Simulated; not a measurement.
System: chalcopyrite AgGaS₂. Method: RPBE (PAW).

Run with plane-wave cutoff 520 eV, 8×8×8 k mesh, Fermi–Dirac smearing 0.01 eV, no spin polarisation, scalar-relativistic PAW data made under PBE.

Energies at three volumes about the minimum:

```json
[
 {"V (Å³/atom)": "22.633", "E − E_lowest (meV/atom)": "1.53"},
 {"V (Å³/atom)": "23.095", "E − E_lowest (meV/atom)": "0.00"},
 {"V (Å³/atom)": "23.557", "E − E_lowest (meV/atom)": "1.43"}
]
```

Q: Fit a parabola by hand: where is the minimum, and what is the bulk modulus?

A: Slopes: (0.00 − 1.53)/(23.095 − 22.633) = -3.312 and (1.43 − 0.00)/(23.557 − 23.095) = 3.095 meV/Å³. Curvature E″ = 2 × (3.095 − (-3.312))/(23.557 − 22.633) = 13.868 meV/Å⁶. From the middle of the first interval, the slope vanishes at V0 = 22.8640 − (-3.312)/13.868 = 23.103 Å³/atom. B = V0 E″ = 23.103 × 13.868 meV/Å³ × 0.1602 GPa per meV/Å³ = 51.3 GPa. The full Birch–Murnaghan fit to all volumes gives V0 = 23.093 Å³/atom and B0 = 51.2 GPa.

Shape and atoms are relaxed at each volume.

Measured, for comparison: bulk modulus 67 GPa (temperature not stated, no zero-point or thermal correction, our sources range from 60.0 to 72.2; as tabulated in Toher et al. (2017), arXiv:1611.05714). Computed (rounded) less measured: bulk modulus not scored (sources differ).

Note: the bulk modulus comes from volumes at which shape and atoms were relaxed.
